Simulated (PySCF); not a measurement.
These are PBE-D3(BJ)/def2-TZVP // PBE0-D3(BJ)/def2-TZVP run with PySCF values and carry that method's errors.

```python
import json, numpy as np
from pyscf import gto, dft
from fastk import lowrank_exchange
atoms = """
Si     0.000166    -0.001330     0.337736
H     -0.531633     1.312991    -0.107150
H      1.402443    -0.195474    -0.114036
H     -0.870976    -1.116187    -0.116551
"""
def scf(charge, spin, dm0=None):
    mol = gto.M(atom=atoms, basis='def2-tzvp', ecp={}, charge=charge, spin=spin, verbose=4, max_memory=5040)
    mf = dft.KS(mol, xc='pbe').density_fit(auxbasis="def2-universal-jkfit")
    mf.disp = 'd3bj'
    mf.grids.level = 3
    mf.conv_tol = 1e-8
    mf.max_cycle = 60
    mf.kernel(dm0)
    if not mf.converged:
        mf = mf.newton().run(mf.mo_coeff, mf.mo_occ).undo_soscf()
    return mf
mf = scf(0, 1)
lowrank_exchange(mf)  # same exchange matrices as the stock routine, built faster for response steps
mo, _, stable, _ = mf.stability(return_status=True)
if not stable:
    mf.kernel(mf.make_rdm1(mo, mf.mo_occ))
e, occ = np.ravel(mf.mo_energy), np.ravel(mf.mo_occ)
ev = 27.211386245988
occupied, empty = np.sort(e[occ > 0]) * ev, np.sort(e[occ == 0]) * ev
print("highest occupied levels (eV):", np.round(occupied[-6:], 3))
print("lowest empty levels (eV):", np.round(empty[:6], 3))
res = dict(converged=bool(mf.converged), energy=mf.e_tot, dispersion=float(mf.get_dispersion()) if mf.do_disp() else 0.0, nlc=bool(mf.do_nlc()), nao=mf.mol.nao, cycles=mf.cycles,
           occupied=occupied[-8:].tolist(), empty=empty[:8].tolist(), dipole=mf.dip_moment().tolist(), s2=float(mf.spin_square()[0]),
           mulliken=mf.mulliken_pop(verbose=3)[1].tolist(), meta_lowdin=mf.mulliken_meta(verbose=3)[1].tolist())
res["spin_pop"] = mf.mulliken_spin_pop(verbose=3)[1].tolist()
json.dump(res, open("result.json", "w"))
```

Output (fastk is a local helper that only speeds up exchange builds; the second block of atomic charges is the meta-Löwdin one):

```
nuclear repulsion = 15.6038749067331
number of shells = 25
number of NR pGTOs = 87
number of NR cGTOs = 55
basis = def2-tzvp
ecp = {}

******** <class 'pyscf.df.df_jk.DFUKS'> ********
method = DFUKS
initial guess = minao
damping factor = 0
level_shift factor = 0
DIIS = <class 'pyscf.scf.diis.CDIIS'>
diis_start_cycle = 1
diis_space = 8
diis_damp = 0
SCF conv_tol = 1e-08
SCF conv_tol_grad = None
SCF max_cycles = 60
direct_scf = False
number electrons alpha = 9  beta = 8
XC library pyscf.dft.libxc version 7.1.2
    S. Lehtola, C. Steigemann, M. J. T. Oliveira, and M. A. L. Marques,  SoftwareX 7, 1–5 (2018)
XC functionals = pbe
    J. P. Perdew, K. Burke, and M. Ernzerhof,  Phys. Rev. Lett. 77, 3865 (1996)
    J. P. Perdew, K. Burke, and M. Ernzerhof,  Phys. Rev. Lett. 78, 1396 (1997)
    J. P. Perdew, K. Burke, and M. Ernzerhof,  Phys. Rev. Lett. 77, 3865 (1996)
    J. P. Perdew, K. Burke, and M. Ernzerhof,  Phys. Rev. Lett. 78, 1396 (1997)
radial grids:
    Treutler-Ahlrichs [JCP 102, 346 (1995); DOI:10.1063/1.469408] (M4) radial grids

becke partition: Becke, JCP 88, 2547 (1988); DOI:10.1063/1.454033
grids dens level: 3
symmetrized grids: False
small_rho_cutoff = 0
tot grids = 48608
Calc dispersion correction with DFTD3.
Parameters: xc=pbe, version=d3bj, atm=False
init E= -290.897290043084
  alpha nocc = 9  HOMO = -0.178433203389019  LUMO = -0.0060876739273099
  beta  nocc = 8  HOMO = -0.353547437032442  LUMO = -0.178433203389025

WARN: HOMO -0.178433203389019 >= LUMO -0.178433203389025

cycle= 1 E= -291.071648268181  delta_E= -0.174  |g|= 0.103  |ddm|= 0.963
  alpha nocc = 9  HOMO = -0.196491401819905  LUMO = 0.0259805182027562
  beta  nocc = 8  HOMO = -0.301518017957365  LUMO = -0.133432370535028
  HOMO = -0.19649140182  LUMO = -0.133432370535  gap/eV = 1.71592
cycle= 2 E= -291.075585513943  delta_E= -0.00394  |g|= 0.0624  |ddm|= 0.138
  alpha nocc = 9  HOMO = -0.191680211034678  LUMO = 0.0232211695685689
  beta  nocc = 8  HOMO = -0.313283818589041  LUMO = -0.127109633068549
  HOMO = -0.191680211035  LUMO = -0.127109633069  gap/eV = 1.75705
cycle= 3 E= -291.077608719232  delta_E= -0.00202  |g|= 0.0123  |ddm|= 0.0592
  alpha nocc = 9  HOMO = -0.196167614349115  LUMO = 0.0210794147938883
  beta  nocc = 8  HOMO = -0.315844981171854  LUMO = -0.129447949360141
  HOMO = -0.196167614349  LUMO = -0.12944794936  gap/eV = 1.81553
cycle= 4 E= -291.077729858409  delta_E= -0.000121  |g|= 0.00238  |ddm|= 0.0189
  alpha nocc = 9  HOMO = -0.195252213520501  LUMO = 0.0219095657158292
  beta  nocc = 8  HOMO = -0.314917305331604  LUMO = -0.127785390586087
  HOMO = -0.195252213521  LUMO = -0.127785390586  gap/eV = 1.83587
cycle= 5 E= -291.077735104434  delta_E= -5.25e-06  |g|= 0.000607  |ddm|= 0.00411
  alpha nocc = 9  HOMO = -0.195365939399208  LUMO = 0.0218426600272755
  beta  nocc = 8  HOMO = -0.31506039099762  LUMO = -0.127863001692749
  HOMO = -0.195365939399  LUMO = -0.127863001693  gap/eV = 1.83685
cycle= 6 E= -291.077735357642  delta_E= -2.53e-07  |g|= 0.000128  |ddm|= 0.000975
  alpha nocc = 9  HOMO = -0.195367997408754  LUMO = 0.0218607243380252
  beta  nocc = 8  HOMO = -0.315040070403199  LUMO = -0.127847384988499
  HOMO = -0.195367997409  LUMO = -0.127847384988  gap/eV = 1.83733
cycle= 7 E= -291.077735372272  delta_E= -1.46e-08  |g|= 2.48e-05  |ddm|= 0.000174
  alpha nocc = 9  HOMO = -0.195366981323552  LUMO = 0.0218607082089996
  beta  nocc = 8  HOMO = -0.315047420469206  LUMO = -0.127846050336187
  HOMO = -0.195366981324  LUMO = -0.127846050336  gap/eV = 1.83734
cycle= 8 E= -291.077735373127  delta_E= -8.56e-10  |g|= 5.92e-06  |ddm|= 5.9e-05
  alpha nocc = 9  HOMO = -0.195368304873966  LUMO = 0.0218612763537775
  beta  nocc = 8  HOMO = -0.315046172231289  LUMO = -0.127846681681302
  HOMO = -0.195368304874  LUMO = -0.127846681681  gap/eV = 1.83736
Extra cycle  E= -291.077735373149  delta_E= -2.15e-11  |g|= 4.48e-06  |ddm|= 1.46e-05
converged SCF energy = -291.077735373149  <S^2> = 0.75281357  2S+1 = 2.0028116
uhf_internal: lowest eigs of H = [0.34915601 0.34915892 0.39376911]
<class 'pyscf.df.df_jk.DFUKS'> wavefunction is stable in the internal stability analysis
highest occupied levels (eV): [-12.826  -8.74   -8.74   -8.573  -8.573  -5.316]
lowest empty levels (eV): [-3.479  0.126  0.126  0.309  0.595  0.595]
Calc dispersion correction with DFTD3.
Parameters: xc=pbe, version=d3bj, atm=False
Dipole moment(X, Y, Z, Debye):  0.00002, -0.00010,  0.02525
 ** Mulliken atomic charges   ( Nelec_alpha | Nelec_beta ) **
charge of  0Si =     -0.00503  (     7.49212      6.51290 )
charge of  1H =      0.00168  (     0.50262      0.49570 )
charge of  2H =      0.00168  (     0.50263      0.49570 )
charge of  3H =      0.00168  (     0.50262      0.49570 )
 ** Mulliken pop alpha/beta on meta-lowdin orthogonal AOs **
 ** Mulliken atomic charges   ( Nelec_alpha | Nelec_beta ) **
charge of  0Si =      0.15890  (     7.42281      6.41829 )
charge of  1H =     -0.05297  (     0.52573      0.52724 )
charge of  2H =     -0.05297  (     0.52573      0.52724 )
charge of  3H =     -0.05297  (     0.52573      0.52724 )
 ** Mulliken Spin Density (per atom)  **
spin density of  0 Si =      0.97922
spin density of  1 H =      0.00693
spin density of  2 H =      0.00693
spin density of  3 H =      0.00693
```

Cost: around 40 core-seconds (rough).
